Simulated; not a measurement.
Species: BF$_{3}$, charge 0, singlet. BF3 (trifluoroborane, SMILES FB(F)F).
B3LYP-D3(BJ)/def2-TZVP minimum from the program:
```
B
F 1 1.3156
F 1 1.3156 2 120.00
F 1 1.3156 2 120.00 3 -180.00
```

Total energies in hartree. UHF or UKS for unpaired electrons; spin-orbit terms are left out. Correlated methods leave the cores frozen. No relativity. Where a partner has so few electrons that a lower coupled-cluster level is exact, that level stands in.

```csv
species,HF/cc-pVTZ,CCSD(T)/cc-pVTZ,HF/cc-pVQZ,CCSD(T)/cc-pVQZ,CCSD(T)/cc-pVDZ,CCSDT(Q)/cc-pVDZ
"1: BF3 (trifluoroborane, SMILES B(F)(F)F)",-323.32533,-324.19094,-323.35202,-324.29334,-323.85540,-323.85716
2: B (doublet),-24.53207,-24.59810,-24.53297,-24.60084,-24.58941,-24.58977
3: F (doublet),-99.40552,-99.62036,-99.41377,-99.65026,-99.52757,-99.52776
```

Problem. Work out the enthalpy of formation at 298 K (by atomisation, with harmonic B3LYP-D3(BJ) thermal terms and the atoms' measured values of the G2/97 table; no spin-orbit terms) in kcal/mol: take Hartree-Fock from cc-pVQZ, extrapolate the CCSD(T) correlation energy as X^-3 (X = 3, 4), and add CCSDT(Q) - CCSD(T) in cc-pVDZ. The further terms named in the bracket sum to +0.31671 hartree. 1 hartree = 627.51 kcal/mol.

Solution. 
Species 1: correlation (64·(-0.94132) - 27·(-0.86561))/37 = -0.99657; step -0.00176; E1 = -323.35202 + (-0.99657) + (-0.00176) = -324.35035
Species 2: correlation (64·(-0.06787) - 27·(-0.06603))/37 = -0.06921; step -0.00036; E2 = -24.53297 + (-0.06921) + (-0.00036) = -24.60254
Species 3: correlation (64·(-0.23649) - 27·(-0.21484))/37 = -0.25229; step -0.00019; E3 = -99.41377 + (-0.25229) + (-0.00019) = -99.66625
+1·E1 -1·E2 -3·E3 +0.31671 = -0.43235 hartree = -271.3 kcal/mol. Measured: -271.4 kcal/mol, -1135.5 kJ/mol (G2/97 table in ASE (Curtiss et al.)); atomic spin-orbit terms, which the calculations lack, would raise the computed values. The composite differs from it by +0.1 kcal/mol; core, relativistic and spin-orbit terms are not in it.
